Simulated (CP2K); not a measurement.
# H2O (water) at AM1

What is the vertical singlet–triplet gap of H2O (water) at AM1? 

The calculation is run with CP2K 2026.2.

4 further runs of the same task are left out: 4 set aside as unsound or not needed.

**Experimental background.**

NIST CCCBDB quotes, for the gas: dipole moment 1.85 D.

The results are compared with them further down.

## 1. Starting point

H2O has 3 atoms, charge 0, and is taken as a singlet. SMILES: `O`. The shape is that of a PBE0-D4/def2-TZVP optimisation.

Bond lengths: O1–H2 0.960 Å, O1–H3 0.960 Å. Angles: H2–O1–H3 105.1°.

## 2. A single-point energy at AM1

Input file calc.inp:

```
&GLOBAL
 PROJECT calc
 RUN_TYPE ENERGY
 PRINT_LEVEL MEDIUM
&END
&FORCE_EVAL
 METHOD QUICKSTEP
 &DFT
  &QS
   METHOD AM1
   EPS_DEFAULT 1.0E-10
   &SE
    &COULOMB
     CUTOFF [angstrom] 50
     RC_RANGE [angstrom] 0
    &END
    &EXCHANGE
     CUTOFF [angstrom] 50
     RC_RANGE [angstrom] 0
    &END
   &END
  &END
  &POISSON
   PERIODIC NONE
   POISSON_SOLVER ANALYTIC
  &END
  &SCF
   SCF_GUESS ATOMIC
   EPS_SCF 1.0E-06
   MAX_SCF 100
   ADDED_MOS 2
   &DIAGONALIZATION
    ALGORITHM STANDARD
   &END
   &MIXING
    METHOD DIRECT_P_MIXING
    ALPHA 0.4
   &END
  &END
  &PRINT
   &MOMENTS
    PERIODIC F
    REFERENCE COM
    MAX_MOMENT 1
   &END
   &MO ON
    ENERGIES T
    OCCUPATION_NUMBERS T
    NDIGITS 6
    &EACH
     QS_SCF 0
    &END
    ADD_LAST NUMERIC
   &END
   &HIRSHFELD OFF
   &END
  &END
 &END
 &SUBSYS
  &CELL
   ABC 16.8 17.3 16.5
   PERIODIC NONE
  &END
  &COORD
   UNIT bohr
   O     -0.5720201     0.3783232    -0.2656955
   H      0.8815572     1.0363258     0.5958306
   H     -0.3095371    -1.4146490    -0.3301352
  &END
  &TOPOLOGY
   &CENTER_COORDINATES
   &END
  &END
 &END
&END
```

Launch:

```console
$ OMP_NUM_THREADS=1 cp2k.psmp -i calc.inp > calc.out 2>&1
```

The program printed (excerpt; [...] marks lines left out):

```text
CP2K| version string:                                       CP2K version 2026.2
[...]
 GLOBAL| Method name                                                        CP2K
[...]
 GLOBAL| Run type                                                         ENERGY
[...]
                             - Atoms:                                          3
[...]
                             - Spherical basis functions:                      6
[...]
 Number of electrons:                                                          8
[...]
     1 P_Mix/Diag. 0.40E+00    0.0     0.82819326       -10.9650534453 -1.10E+01
[...]
    12 DIIS/Diag.  0.16E-06    0.0     0.00000025       -12.8093443492 -9.19E-07
  *** SCF run converged in    12 steps ***
  Core-core repulsion energy [eV]:                            144.82321666443426
  Core Hamiltonian energy [eV]:                              -583.76259880251303
  Two-electron integral energy [eV]:                          180.75879220328480
  Electronic energy [eV]:                                    -493.38320270087058
  Total energy [eV]:                                         -348.55998603643627
  Atomic reference energy [eV]:                               345.99380923991043
  Heat of formation [kcal/mol]:                               -59.17744745001208
[...]
 SE_DIPOLE| Moment [Debye]         -1.44127461       0.95325859      -0.66944912
 SE_DIPOLE| Derivative [a.u.]       0.00000000       0.00000000       0.00000000
 ENERGY| Total FORCE_EVAL ( QS ) energy [hartree]            -12.809344349183272
[...]
```

Wall time 0.26 s (1 thread of Arm Neoverse V1, shared host).

## 3. The triplet, same level

Input file run.inp:

```
&global
 project run
 run_type ENERGY
 print_level MEDIUM
&end

&force_eval
 method QS
 &dft
  multiplicity 3
  uks T
  ! Quickstep
  &qs
   method AM1
   eps_default 1.0E-10
   &se
    &coulomb
     cutoff [angstrom] 50
     rc_range [angstrom] 0
    &end
    &exchange
     cutoff [angstrom] 50
     rc_range [angstrom] 0
    &end
   &end
  &end
  ! isolated system
  &poisson
   periodic NONE
   poisson_solver ANALYTIC
  &end
  ! SCF settings
  &scf
   scf_guess ATOMIC
   eps_scf 1.0E-06
   max_scf 100
   added_mos 2
   &diagonalization
    algorithm STANDARD
   &end
   &mixing
    method DIRECT_P_MIXING
    alpha 0.4
   &end
  &end
  &print
   &moments
    periodic F
    reference COM
    max_moment 1
   &end
   &mo ON
    energies T
    occupation_numbers T
    ndigits 6
    &each
     qs_scf 0
    &end
    add_last NUMERIC
   &end
   &hirshfeld OFF
   &end
  &end
 &end
 ! atoms, cell and kinds
 &subsys
  &cell
   abc 16.8 17.3 16.5
   periodic NONE
  &end
  &coord
   UNIT bohr
   O     -0.5720201     0.3783232    -0.2656955
   H      0.8815572     1.0363258     0.5958306
   H     -0.3095371    -1.4146490    -0.3301352
  &end
  &topology
   &center_coordinates
   &end
  &end
 &end
&end
```

Launch:

```console
$ OMP_NUM_THREADS=1 cp2k.psmp -i run.inp -o run.out
```

The program printed (excerpt; [...] marks lines left out):

```text
CP2K| version string:                                       CP2K version 2026.2
[...]
 GLOBAL| Method name                                                        CP2K
[...]
 GLOBAL| Run type                                                         ENERGY
[...]
 *** WARNING in qs_environment.F:2210 :: More added MOs requested than     ***
 *** available. The full set of unoccupied MOs will be used. Use           ***
 *** 'ADDED_MOS -1' to always use all available MOs and to get rid of this ***
[...]
                             - Atoms:                                          3
[...]
                             - Spherical basis functions:                      6
[...]
 Number of electrons:                                                          5
[...]
     1 P_Mix/Diag. 0.40E+00    0.0     0.57398996       -10.9650534453 -1.10E+01
[...]
    14 DIIS/Diag.  0.33E-06    0.0     0.00000037       -12.6061986072 -1.44E-11
  *** SCF run converged in    14 steps ***
  Core-core repulsion energy [eV]:                            144.82321666443426
  Core Hamiltonian energy [eV]:                              -543.14619724604813
  Two-electron integral energy [eV]:                          110.58174262013274
  Electronic energy [eV]:                                    -487.85532593598174
  Total energy [eV]:                                         -343.03210927154748
  Atomic reference energy [eV]:                               345.99380923991043
  Heat of formation [kcal/mol]:                                68.29842919544009
[...]
 SE_DIPOLE| Moment [Debye]         -0.04484475       0.03007558      -0.02078188
 SE_DIPOLE| Derivative [a.u.]       0.00000000       0.00000000       0.00000000
 ENERGY| Total FORCE_EVAL ( QS ) energy [hartree]            -12.606198607164828
[...]
```

Run time: 0.28 s. Hardware: 1 thread of Arm Neoverse V1, shared host.

## 4. Results

At AM1:

| quantity | value |
| --- | --- |
| singlet: total energy | -12.80934 Eh |
| singlet: dipole moment | 1.85 D |
| singlet: HOMO energy | -12.46 eV |
| singlet: LUMO energy | 4.38 eV |
| singlet: HOMO–LUMO gap | 16.84 eV |
| singlet: heat of formation | -59.2 kcal/mol |
| triplet: total energy | -12.60620 Eh |
| triplet: dipole moment | 0.06 D |
| triplet: HOMO energy (highest over α and β) | -6.60 eV |
| triplet: LUMO energy (lowest over α and β) | -0.99 eV |
| triplet: heat of formation | 68.3 kcal/mol |
| vertical energy of the triplet above the singlet | 5.528 eV |

**Reading.** At this shape the triplet lies 5.53 eV (127 kcal/mol) above the singlet. The measured dipole moment is 1.85 D (NIST CCCBDB); the computed value is within 0.01 D.
